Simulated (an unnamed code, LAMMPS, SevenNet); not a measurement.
# bcc Ta: properties by level of theory

Reference values: lattice constant a 3.299 Å (measured, static lattice: zero-point anharmonic expansion removed; as tabulated in Mejia-Rodriguez and Trickey (2018), arXiv:1807.09216); bulk modulus 198 GPa (measured, corrected for temperature and zero-point phonon effects, our sources range from 194 to 203; as tabulated in Levämäki et al. (2014), arXiv:1402.3671).

```
level (code)                   lattice constant a (Å)  bulk modulus (GPa)
-----------------------------  ----------------------  ------------------
MEAM library.meam-Ta (LAMMPS)                   3.303                 191
SevenNet-0                                      3.320                 197
PBE (unnamed code)                                    3.319                 194
PBEsol (unnamed code)                                 3.281                 208
RPBE (unnamed code)                                   3.339                 186
```

Differences from the reference values (errors of the level alone only where the reference is corrected to a static lattice):

```tsv
level	lattice constant a (%)	bulk modulus (%)
MEAM library.meam-Ta	+0.12	-3.5
SevenNet-0	+0.64	-0.5
PBE	+0.61	-2.0
PBEsol	-0.55	+5.1
RPBE	+1.21	-6.1
```

Nearest: lattice constant a, PBEsol or PBE or SevenNet-0; bulk modulus, SevenNet-0 or PBE or PBEsol. Empirical potentials aren't ranked on values they can be fitted to.

Empirical potentials (MEAM library.meam-Ta) are fitted to chosen data: where that held the value shown, agreement is built in, and what lay outside the fit can be far off. Machine-learned potentials (SevenNet-0) are trained on DFT data: a solid inside that data is no test of them.

The unnamed code's density-functional and Hartree–Fock values are scalar-relativistic unless marked +SOC, with PAW data made under PBE.

Differences are worked out from the printed values.

The unnamed code is a first-principles code.
